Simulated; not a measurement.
ZrPb: competing structures

The calculation used an electronic-structure code, DFT PBE, scalar-relativistic, plane waves, PAW. All cells share a 420 eV cutoff and Γ-centred k meshes spaced at most 0.3 Å⁻¹ (0.19 for metals, 2π included).

All energies are static (0 K, no zero-point motion). Larger cells and other orderings weren't all tried, so the list isn't exhaustive. The k mesh leaves about 4 meV/atom of noise in metals. Spin–orbit coupling is left out. No run is spin-polarised.

```tsv
#	started from	space group	atoms	V (Å³/atom)	ΔE (meV/atom)	gap on mesh (eV)
1	CuAu (L1_0) type	P4/mmm (No. 123)	2	24.0	0	0.00
2	database cell	Fm-3m (No. 225)	2	26.4	66	0.00
3	nickel arsenide type	P6_3/mmc (No. 194)	4	27.2	98	0.00
4	caesium chloride type	Pm-3m (No. 221)	2	24.1	113	0.00
```

The lowest structure: Space group P4/mmm (No. 123), tetragonal, a = 3.340 Å, c = 4.311 Å. Around Zr lie 8 Pb at 3.20 Å and 4 Zr at 3.34 Å; Pb has 8 Zr at 3.20 Å and 4 Pb at 3.34 Å. Its energy against the elements is -0.09 eV/atom. The zero of energy is the lowest elemental structures computed at the same level; no fitted shifts are applied.

```cif
data_structure
_symmetry_space_group_name_H-M 'P4/mmm'
_symmetry_Int_Tables_number 123
_cell_length_a 3.3401
_cell_length_b 3.3401
_cell_length_c 4.3114
_cell_angle_alpha 90.000
_cell_angle_beta 90.000
_cell_angle_gamma 90.000
_cell_volume 48.10
loop_
_atom_site_label
_atom_site_type_symbol
_atom_site_symmetry_multiplicity
_atom_site_Wyckoff_symbol
_atom_site_fract_x
_atom_site_fract_y
_atom_site_fract_z
_atom_site_occupancy
Zr1 Zr 1 a 0.00000 0.00000 0.00000 1
Pb1 Pb 1 d 0.50000 0.50000 0.50000 1
```

The second: Space group Fm-3m (No. 225), cubic, a = 5.953 Å. Zr is coordinated by 6 Pb at 2.98 Å; around Pb lie 6 Zr at 2.98 Å.

Cost: 9 of the runs behind this took 3.5 s to 9.9 min of wall time each (median 49 s), on one thread of Arm Neoverse V1 or Intel Xeon Platinum 8375C (Ice Lake), where recorded. Launch command of the longest: `dft run input.yaml --threads 1 --pin off --max-ram 2560MiB --backend cpu --events-out ev --progress --plain --runs-dir out`. Some hosts were shared, so the times are rough. The program was a development build.
